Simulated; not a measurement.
AlCo (CsCl type): measured values beside static-lattice DFT from the program (plane waves, PAW), each functional on its own relaxed cell.

Basis and source of the measured values:
- a, V, B₀: room temperature; as given in arXiv:1910.09660
- ΔH_f: room temperature; 298 K; as given in Amanda Wang, Ryan Kingsbury, Matthew McDermott et al., Scientific Reports (2021), doi:10.1038/s41598-021-94550-5

```json
[
 {"quantity": "a (Å)", "measured": "2.861", "LDA": "?", "PBE": "2.852", "PBEsol": "2.823", "r²SCAN": "2.824"},
 {"quantity": "V (Å³/atom)", "measured": "11.71", "LDA": "?", "PBE": "11.60", "PBEsol": "11.24", "r²SCAN": "11.26"},
 {"quantity": "B₀ (GPa)", "measured": "162", "LDA": "?", "PBE": "179", "PBEsol": "194", "r²SCAN": "194"},
 {"quantity": "ΔH_f (eV/atom)", "measured": "-0.54", "LDA": "?", "PBE": "-0.59", "PBEsol": "-0.62", "r²SCAN": "-0.53"}
]
```

Problem. Some entries are withheld; supply them.

Solution. 
- a (Å), LDA: 2.794
- V (Å³/atom), LDA: 10.90
- B₀ (GPa), LDA: 208
- ΔH_f (eV/atom), LDA: -0.68

Where the basis is not the static lattice, differences also hold thermal and zero-point effects, which the calculations leave out.

Spin orders computed, not proven ground states: AlCo, CsCl type with r²SCAN ferromagnetic. Began spin-polarised and lost the moments: AlCo, CsCl type with PBEsol. All cells were relaxed under the symmetry of their starts (and spin orders); stability against distortions was not tested throughout. Rows with no word on spin ran without spin polarisation.

Potentials: the later of the program's two PAW sets.

The program is a plane-wave DFT code.

Formation energies count from the lowest solids of the elements computed at the same level, not from gases.
